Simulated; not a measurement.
Pt (fcc (Cu type)): measured values beside static-lattice DFT from the program (plane waves, PAW), each functional on its own relaxed cell.

Basis and source of the measured values:
- a, V: static lattice; 0 K; static lattice: zero-point anharmonic expansion removed; as given in Daniel Mejia-Rodriguez, S. B. Trickey, Physical review. B. (2018), arXiv:1807.09216
- B₀: static lattice; 0 K; corrected for temperature and zero-point phonon effects; as given in H. Levämäki, M. P. J. Punkkinen, K. Kokko et al., Physical Review B (2014), arXiv:1402.3671
- C11, C12, C44: 0 K or low temperature; 0 K; low-temperature values given for 0 K; zero-point effects included; as given in Changle Li, Song Lu, Levente Vitos, Scripta Materialia (2021), arXiv:2102.01972

```csv
quantity,measured,LDA,PBE,PBEsol,r²SCAN
a (Å),3.913,3.894,3.970,3.918,3.940
V (Å³/atom),14.98,14.76,15.64,15.04,15.29
B₀ (GPa),289,307,248,287,271
C11 (GPa),358,384,–,360,334
C12 (GPa),254,270,–,252,240
C44 (GPa),77.4,91.6,–,88.0,72.2
```

Errors where the measurement is reduced to the static lattice: a: LDA -0.5 %, PBE 1.5 %, PBEsol 0.1 %, r²SCAN 0.7 %; V: LDA -1.5 %, PBE 4.4 %, PBEsol 0.4 %, r²SCAN 2.1 %; B₀: LDA 6.2 %, PBE -14.3 %, PBEsol -0.6 %, r²SCAN -6.4 %.

Where the basis is not the static lattice, differences also hold thermal and zero-point effects, which the calculations leave out.

All cells were relaxed under the symmetry of their starts (and spin orders); stability against distortions was not tested throughout. Named crystals with no word on spin ran without spin polarisation. Spin–orbit coupling is left out wherever it is not named.

Potentials: the earlier of the program's two PAW sets. The files were generated under PBE; for other functionals the program regenerates the frozen cores, and for LDA and PBEsol the local potential too.

The program is a plane-wave DFT code.
